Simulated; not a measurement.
Candidates compared on computed values. Between its transverse and longitudinal optical frequencies a polar crystal has a negative permittivity, reflects like a metal and carries surface phonon polaritons.

The yardstick is 3C-SiC. Cubic crystals with one infrared-active mode.

Methods, by column: ω_TO: r²SCAN, linear response at the zone centre; ε∞, ε₀: r²SCAN, linear response, mean over directions (which differ by under 30 %).

Runs started from generated or typed cells of the structure named: PbF2; 3C-SiC. Spin–orbit coupling is left out unless named.

| crystal | ω_TO (cm⁻¹) | ε∞ | ε₀ (static) | measured ω_TO (cm⁻¹) |
|---|---|---|---|---|
| BaF2 (fluorite) | 185 | 2.27 | 7.69 | – |
| KF (rock salt) | 193 | 1.94 | 5.44 | 202 |
| LiF (rock salt) | 319 | 1.99 | 8.52 | 307 |
| NaF (rock salt) | 262 | 1.82 | 4.66 | 251 |
| PbF2 (fluorite) | 105 | 3.18 | 30.8 | – |
| 3C-SiC, reference | 799 | 6.52 | 9.80 | 796 |
| CdF2 (fluorite) | 224 | 2.65 | 7.90 | – |

Model: Lyddane–Sachs–Teller: ω_LO = ω_TO √(ε₀/ε∞); surface mode against vacuum, where ε = −1: ω_TO √((ε₀ + 1)/(ε∞ + 1)); wavelength = 10⁴/wavenumber; width = (ω_LO − ω_TO)/ω_TO.

Task: Work out ω_LO by LST, surface mode, surface-mode wavelength and band width for BaF2.

Result: 
ω_LO = 185 × √(7.69/2.27) = 340.5 cm⁻¹; surface mode: 185 × √((7.69 + 1)/(2.27 + 1)) = 301.6 cm⁻¹; surface-mode wavelength: 10⁴/301.6 = 33.2 μm; band width: 100 × (340.5 − 185)/185 = 84 %.

Task: Which order results for band width (highest first)?

Result: The same steps for every row:

| crystal | ω_LO by LST (cm⁻¹) | surface mode (cm⁻¹) | surface-mode wavelength (μm) | band width (%) |
|---|---|---|---|---|
| BaF2 (fluorite) | 340.5 | 301.6 | 33.2 | 84 |
| KF (rock salt) | 323.2 | 285.6 | 35.0 | 67 |
| LiF (rock salt) | 660 | 569.2 | 17.6 | 107 |
| NaF (rock salt) | 419.2 | 371.2 | 26.9 | 60 |
| PbF2 (fluorite) | 326.8 | 290 | 34.5 | 211 |
| 3C-SiC, reference | 980 | 957.5 | 10.4 | 23 |
| CdF2 (fluorite) | 386.8 | 350 | 28.6 | 73 |

Ranking by band width, highest first: PbF2 (211 ± 10), LiF (107 ± 6.6), BaF2 (84 ± 5.9), CdF2 (73 ± 5.6) ≈ KF (67 ± 5.4) ≈ NaF (60 ± 5.1), 3C-SiC (23 ± 4.0). The ± follows from allowances picked for this note (ε∞ 4 %, ε₀ 5 %, 0.5 % on the figure itself), carried to first order and added in quadrature; ≈ joins neighbours closer than their two ± added in quadrature. At the edge of that rule, so that a last digit could turn the call: NaF and KF. On this figure 6 of 6 candidates do clearly better than the reference.

Task: How does band width go with ε∞ in this set, and what is the usual reason?

Result: The usual expectation is that band width falls with ε∞ (a large electronic permittivity screens the longitudinal field). These rows show no such trend (rank correlation 0.11 over 7 rows).

ω_TO, computed minus measured: KF −4 %, LiF +4 %, NaF +4 %, 3C-SiC +0 %.

Damping, which sets the quality of the modes, is not computed. Where several phases of a formula are at hand, those over 0.1 eV/atom above the lowest were not drawn (by r²SCAN where it compared them, else by the largest value; a layered or molecular lowest phase counts only with a dispersion term); other phases could lie lower still. The rows are a sample and no shortlist: familiar crystals first, some related and some not, whatever their agreement with measurement; tables with many equal figures were not kept. Limits of the draw: cubic crystals with one polar mode, ε₀ over 1.03 ε∞; for ε, a gap over 0.5 eV at its level, values under 300, no layered crystals; no unfamiliar magnets, and cubic perovskites only if shown or known to be stable. As a rule kept out of such tables: 4f compounds, open-shell compounds run without a Hubbard term, cells found unstable in the tests at hand, cells close to a higher symmetry, and runs set to a pressure or over 12 % in volume from the crystal's fullest run. A dash marks a value that is not given here.

A measured value of the kinds listed is shown where the reference table holds a checked lead value of that kind for the structure, not marked there as doubtful, approximate or recalled, whatever its agreement with ours; values from the Materials Project, the COD, web pages and sources after 2024 are not used, and direct gaps only where our runs find the gap direct. Measured values: KF ω_TO (temperature not stated), NaF ω_TO (temperature not stated), as given in arXiv:2311.05107. LiF ω_TO (printed as 1e13 Hz, an angular frequency; temperature not stated), as given in Stupka 2014, arXiv:1601.08107. 3C-SiC ω_TO (temperature not stated), as given in Wang et al. 1996, arXiv:mtrl-th/9510002. Differences from them hold thermal and zero-point effects unless the basis says static lattice.
